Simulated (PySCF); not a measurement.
# C₂H₂FOP: electronic structure in real space, part 2 of 3

For C₂H₂FOP, the scripts below compute its lowest excited states, localise its valence orbitals and analyse its density (charges, bond critical points, surface potential).

PySCF 2.14.0; Gaussian basis, gas phase. The steps go on from the part before.

### Step 4. Localised orbitals (M06-2X/6-311g**)

The input, input.py:

```python
import numpy as np
from pyscf import gto, scf, dft, lo
from pyscf.data.elements import chemcore

def solve(mol, dm0=None, hcore=None):
    mf = (dft.UKS if mol.spin else dft.RKS)(mol, xc='m062x')
    mf.grids.level = 3
    mf = mf.density_fit(auxbasis='def2-universal-jkfit')
    mf.conv_tol, mf.max_cycle = 1e-8, 80
    if hcore is not None:
        mf.get_hcore = lambda *args: hcore
    mf.kernel(dm0)
    if not mf.converged:
        mf = mf.newton().run(mf.mo_coeff, mf.mo_occ, max_cycle=30)
    assert mf.converged, 'SCF not converged'
    return mf

mol = gto.M(atom='''
O     -1.86129    -0.54936     0.50843
P     -0.82250     0.05569    -0.31265
C      0.46979     1.19318     0.24427
C      0.94948    -0.02398    -0.04330
F      2.11125    -0.64322     0.04825
H     -1.10365     0.20759    -1.65970
H      0.81460     2.12566     0.64193
''', basis='6-311g**', charge=0, spin=0, verbose=4)
mf = solve(mol)
occ_all = mf.mo_coeff[:, mf.mo_occ > 0]
occ = occ_all[:, chemcore(mol):]
loc = lo.ibo.ibo(mol, occ, iaos=lo.iao.iao(mol, occ_all))
fock, s = mf.get_fock(), mf.get_ovlp()
ortho = lo.orth_ao(mol, 'meta_lowdin')
ortho = lo.vec_lowdin(lo.iao.iao(mol, occ_all), s)
labels = lo.iao.reference_mol(mol).ao_labels(fmt=None)
vir = lo.vvo.livvo(mol, occ_all, mf.mo_coeff[:, mf.mo_occ == 0])
both = np.hstack([loc, vir])
p = (ortho.T @ s @ both) ** 2
pop = np.array([p[[l[0] == a for l in labels]].sum(0) for a in range(mol.natm)])
spd = np.array([[p[[l[0] == a and l[2][-1] == k for l in labels]].sum(0) for k in 'spd'] for a in range(mol.natm)])
eps = np.einsum('pi,pq,qi->i', both, fock, both)
for i in np.argsort(eps):
    top = np.argsort(-pop[:, i])[:3]
    print('%3d %s %9.4f Eh ' % (i + 1, 'occ' if i < loc.shape[1] else 'vir', eps[i]), '  '.join('%s%d %.3f' % (mol.atom_symbol(a), a + 1, pop[a, i]) for a in top))
np.savez('result.npz', c=both, nocc=loc.shape[1], pop=pop, spd=spd, eps=eps, e=mf.e_tot)
```

The run is started by

```console
OMP_NUM_THREADS=1 python input.py
```

Output:

```text
[ENV] PYSCF_TMPDIR <dir>
[ENV] PYSCF_MAX_MEMORY 1375
[INPUT] verbose = 4
[INPUT] num. atoms = 7
[INPUT] num. electrons = 46
[INPUT] charge = 0
[INPUT] spin (= nelec alpha-beta = 2S) = 0
[INPUT] symmetry False subgroup None
[INPUT] Mole.unit = angstrom
[INPUT] Symbol           X                Y                Z      unit          X                Y                Z       unit  Magmom
[INPUT]  1 O     -1.861290000000  -0.549360000000   0.508430000000 AA   -3.517328338392  -1.038139943791   0.960793453513 Bohr   0.0
[INPUT]  2 P     -0.822500000000   0.055690000000  -0.312650000000 AA   -1.554299737455   0.105238847877  -0.590822872845 Bohr   0.0
[INPUT]  3 C      0.469790000000   1.193180000000   0.244270000000 AA    0.887774436059   2.254783417309   0.461603400448 Bohr   0.0
[INPUT]  4 C      0.949480000000  -0.023980000000  -0.043300000000 AA    1.794257160752  -0.045315632467  -0.081825141194 Bohr   0.0
[INPUT]  5 F      2.111250000000  -0.643220000000   0.048250000000 AA    3.989684280488  -1.215509637843   0.091179285510 Bohr   0.0
[INPUT]  6 H     -1.103650000000   0.207590000000  -1.659700000000 AA   -2.085596237376   0.392288246198  -3.136378448941 Bohr   0.0
[INPUT]  7 H      0.814600000000   2.125660000000   0.641930000000 AA    1.539370901071   4.016915233943   1.213071891142 Bohr   0.0

nuclear repulsion = 215.54201944772
number of shells = 52
number of NR pGTOs = 185
number of NR cGTOs = 110
basis = 6-311g**
ecp = {}

******** <class 'pyscf.df.df_jk.DFRKS'> ********
method = DFRKS
initial guess = minao
damping factor = 0
level_shift factor = 0
DIIS = <class 'pyscf.scf.diis.CDIIS'>
diis_start_cycle = 1
diis_space = 8
diis_damp = 0
SCF conv_tol = 1e-08
SCF conv_tol_grad = None
SCF max_cycles = 80
direct_scf = False
XC library pyscf.dft.libxc version 7.0.0
    S. Lehtola, C. Steigemann, M. J.T. Oliveira, and M. A.L. Marques.,  SoftwareX 7, 1–5 (2018)
XC functionals = m062x
    Y. Zhao and D. G. Truhlar.,  Theor. Chem. Acc. 120, 215 (2008)
    Y. Zhao and D. G. Truhlar.,  Theor. Chem. Acc. 120, 215 (2008)
radial grids:
    Treutler-Ahlrichs [JCP 102, 346 (1995); DOI:10.1063/1.469408] (M4) radial grids

becke partition: Becke, JCP 88, 2547 (1988); DOI:10.1063/1.454033
pruning grids: <function nwchem_prune at 0xfc8abc993600>
grids dens level: 3
symmetrized grids: False
atomic radii adjust function: <function treutler_atomic_radii_adjust at 0xfc8abc9cc540>
small_rho_cutoff = 0
Set gradient conv threshold to 0.0001
Initial guess from minao.
tot grids = 95376
******** <class 'pyscf.df.df.DF'> ********
auxbasis = def2-universal-jkfit
init E= -594.780209418592
  HOMO = -0.307688995365616  LUMO = -0.024250000784591  gap/eV = 7.71277
cycle= 1 E= -593.526647982716  delta_E= 1.25  |g|= 0.945  |ddm|=  2.5
  HOMO = -0.213723807003418  LUMO = -0.0475666770171752  gap/eV = 4.52137
cycle= 2 E= -593.135665004242  delta_E= 0.391  |g|=  1.7  |ddm|= 2.27
  HOMO = -0.350477346096864  LUMO = 0.0142286928258466  gap/eV = 9.92416
cycle= 3 E= -593.701434741464  delta_E= -0.566  |g|= 0.128  |ddm|= 1.66
  HOMO = -0.345459163719453  LUMO = 0.00805389524819691  gap/eV = 9.61958
cycle= 4 E= -593.703651455136  delta_E= -0.00222  |g|= 0.077  |ddm|= 0.147
  HOMO = -0.348933160629949  LUMO = 0.0108415777490636  gap/eV = 9.78997
cycle= 5 E= -593.704604096016  delta_E= -0.000953  |g|= 0.0111  |ddm|= 0.0504
  HOMO = -0.348165116101975  LUMO = 0.0118586717508043  gap/eV = 9.79675
cycle= 6 E= -593.704626864166  delta_E= -2.28e-05  |g|= 0.00496  |ddm|= 0.0134
  HOMO = -0.348455918696784  LUMO = 0.0115109452405505  gap/eV = 9.79520
cycle= 7 E= -593.704632702561  delta_E= -5.84e-06  |g|= 0.00156  |ddm|= 0.00528
  HOMO = -0.348495362751147  LUMO = 0.0114847881403615  gap/eV = 9.79556
cycle= 8 E= -593.70463327208  delta_E= -5.7e-07  |g|= 0.000528  |ddm|= 0.00184
  HOMO = -0.348453546080061  LUMO = 0.0115590965420935  gap/eV = 9.79644
cycle= 9 E= -593.704633341985  delta_E= -6.99e-08  |g|= 0.000155  |ddm|= 0.00065
  HOMO = -0.348446991158806  LUMO = 0.011541192133605  gap/eV = 9.79578
cycle= 10 E= -593.704633350026  delta_E= -8.04e-09  |g|= 3.44e-05  |ddm|= 0.000254
  HOMO = -0.348454441143814  LUMO = 0.0115378116623385  gap/eV = 9.79589
Extra cycle  E= -593.704633350357  delta_E= -3.32e-10  |g|= 2.6e-05  |ddm|= 6.83e-05
converged SCF energy = -593.704633350357
 Iterative localization: IB/P4/2x2, 9 iter; Final gradient 2.43e-09
 Iterative localization: IB/P4/2x2, 10 iter; Final gradient 2.11e-09
  4 occ   -1.0706 Eh  F5 0.685  C4 0.308  P2 0.005
  1 occ   -1.0290 Eh  F5 0.997  C4 0.001  C3 0.001
  9 occ   -0.9237 Eh  O1 0.683  P2 0.306  H6 0.005
  6 occ   -0.7877 Eh  C4 0.499  C3 0.488  P2 0.011
  2 occ   -0.6715 Eh  O1 0.989  P2 0.005  H6 0.003
  3 occ   -0.6435 Eh  C3 0.605  H7 0.392  C4 0.002
  5 occ   -0.6283 Eh  P2 0.516  H6 0.483  C4 0.000
 11 occ   -0.5709 Eh  C4 0.614  P2 0.366  H7 0.011
  8 occ   -0.5706 Eh  F5 0.952  C4 0.027  C3 0.019
  7 occ   -0.5674 Eh  F5 0.976  P2 0.009  C4 0.008
 10 occ   -0.5616 Eh  C3 0.578  P2 0.376  C4 0.038
 12 occ   -0.4268 Eh  C3 0.492  C4 0.445  P2 0.053
 14 occ   -0.4071 Eh  O1 0.861  P2 0.097  C4 0.022
 13 occ   -0.4022 Eh  O1 0.897  P2 0.068  H6 0.019
 17 vir    0.0493 Eh  C4 0.503  C3 0.450  F5 0.046
 22 vir    0.1696 Eh  P2 0.538  C4 0.334  O1 0.108
 19 vir    0.1795 Eh  P2 0.539  C3 0.353  O1 0.104
 15 vir    0.2293 Eh  H6 0.466  P2 0.447  O1 0.053
 20 vir    0.3201 Eh  C4 0.650  F5 0.309  C3 0.031
 21 vir    0.3331 Eh  P2 0.661  O1 0.291  C3 0.026
 16 vir    0.4096 Eh  H7 0.591  C3 0.392  C4 0.012
 18 vir    0.5756 Eh  C3 0.500  C4 0.488  F5 0.011
```

Wall time 18 s (1 thread of Arm Neoverse V2, shared host); peak memory 0.51 GiB.

### Step 5. Post-processing

Intrinsic bond orbitals (IBO), occupied:

- σ bond F5–C4 (F5 68 %, C4 31 %; −29.1 eV)
- lone pair on F5 (sp0.4-type) (F5 100 %; −28.0 eV)
- σ bond O1–P2 (O1 68 %, P2 31 %; −25.1 eV)
- σ bond C4–C3 (C4 50 %, C3 49 %; −21.4 eV)
- lone pair on O1 (sp0.6-type) (O1 99 %; −18.3 eV)
- σ bond C3–H7 (C3 60 %, H7 39 %; −17.5 eV)
- σ bond P2–H6 (P2 52 %, H6 48 %; −17.1 eV)
- σ bond C4–P2 (C4 61 %, P2 37 %; −15.5 eV)
- lone pair on F5 (p-type) (F5 95 %; −15.5 eV)
- lone pair on F5 (p-type) (F5 98 %; −15.4 eV)
- σ bond C3–P2 (C3 58 %, P2 38 %, C4 4 %; −15.3 eV)
- π bond C3–C4 (C3 49 %, C4 44 %, P2 5 %; −11.6 eV)
- lone pair on O1, partly donated to P2 (O1 86 %, P2 10 %; −11.1 eV)
- lone pair on O1 (p-type) (O1 90 %, P2 7 %; −10.9 eV)

(Part 2 of 3 ends here.)
